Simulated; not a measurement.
**Cohesive energy of some main-group oxides**

Method: LDA (plane waves, PAW). References are measured values corrected to a static lattice.

Values in eV/atom.

| solid | reference | LDA | error (eV/atom) |
|---|---|---|---|
| antifluorite Li2O | 4.06 | 4.57 | +0.51 |
| rock-salt CaO | 5.53 | ? | ? |
| corundum (α-Al2O3) | 6.43† | 7.31 | +0.88 |
| rock-salt SrO | 5.23 | 5.93 | +0.70 |
| rock-salt BaO | 5.08 | 5.86 | +0.78 |
| rock-salt MgO | 5.2 | 5.84 | +0.64 |
| wurtzite ZnO | 3.8† | 4.53 | +0.73 |
| α-quartz (SiO2) | 6.45† | 7.43 | +0.98 |
| rock-salt CdO | 3.23† | 3.92 | +0.69 |

Estimate the withheld LDA value.

The errors of the other rows run from +0.51 eV/atom to +0.98 eV/atom, with a median of +0.71 eV/atom; carried to the reference 5.53 it gives 6.24 eV/atom. The run gives 6.35 eV/atom (+0.82 eV/atom); the row was picked among those where that median comes within half of the row's own error. Over these 9 solids the mean error is +0.75 eV/atom, the mean absolute error 0.75 eV/atom (median 0.73 eV/atom), and the worst case α-quartz (SiO2) at +0.98 eV/atom (its reference is marked and can be at fault), while the 5 unmarked rows have a mean absolute error of 0.69 eV/atom; the value is above the reference in 9 of 9 cases.

All these references are brought to a static lattice.

Spin–orbit coupling is left out, also for the solids with elements from indium on (rock-salt BaO); its size isn't shown.

† marks references with one source in our tables, § those from which another value on file, of any temperature, differs by over 15 %.

Differences are worked out from the printed values.

Free atoms are spin-polarised, in the lowest state found; at levels without +SOC their spin–orbit coupling is left out. Each level is taken at its own relaxed cell. The program's density-functional and Hartree–Fock values are scalar-relativistic unless marked +SOC, with PAW data made under PBE.

The program's runs of these crystals have no spin polarisation.

Not in this set, of the main-group oxides with a reference value in our tables and a result at some level: 2 for spin–orbit terms of free atoms that are large (Br, In, Sn, Te, I, elements past barium) (rutile PbO2, rutile SnO2). These can be a level's worst cases. At least 3 more with a reference value are held back for tests. Layered and molecular crystals are counted apart.

References as tabulated in Mejia-Rodriguez and Trickey (2018), arXiv:1807.09216. Worked out here from the CRC Handbook's enthalpies at 298 K, with a Debye model for the thermal and zero-point parts: Li2O, CaO, Al2O3, SrO, BaO, ZnO, SiO2, CdO.

The program is an electronic-structure code.
